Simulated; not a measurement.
System: chalcopyrite AgGaS2. Method: LDA (plane waves, PAW).

Numerical settings: plane-wave cutoff 520 eV, 8×8×8 k mesh, Fermi–Dirac smearing 0.01 eV, no spin polarisation, scalar-relativistic PAW data made under PBE.

Shape and atoms are relaxed at each volume.

The direct gap at Γ against volume; x = 100 ln(V/20.268 Å³). One gap is withheld.

```json
[
 {"V (Å³/atom)": "19.457", "x": "-4.08", "gap (eV)": "1.067"},
 {"V (Å³/atom)": "19.863", "x": "-2.02", "gap (eV)": "0.991"},
 {"V (Å³/atom)": "20.268", "x": "0.00", "gap (eV)": "0.919"},
 {"V (Å³/atom)": "20.674", "x": "1.98", "gap (eV)": "0.850"},
 {"V (Å³/atom)": "21.079", "x": "3.92", "gap (eV)": "?"}
]
```

Fit a straight line to the rows shown, give the volume deformation potential and predict the withheld gap.

Means of the 4 rows: x̄ = -1.030, ȳ = 0.9567 eV. Σ(x − x̄)(y − ȳ) = -0.7304 and Σ(x − x̄)² = 20.404, so the slope is -0.0358 eV per unit of x, and dE_g/d ln V = -3.6 eV. At x = 3.92: 0.9567 + (-0.0358) × (3.92 − (-1.030)) = 0.779 eV. The run gives 0.785 eV, 0.006 eV above the line, as the curve bends the same way over all rows.

Measured, for comparison: band gap 2.73 eV (temperature not stated, no zero-point or thermal correction, direct or pseudo-direct at Γ; as tabulated in Ghosh et al. (2024), arXiv:2401.16805).

Spin–orbit coupling is not included.

The program is a quantum-chemistry and plane-wave code.
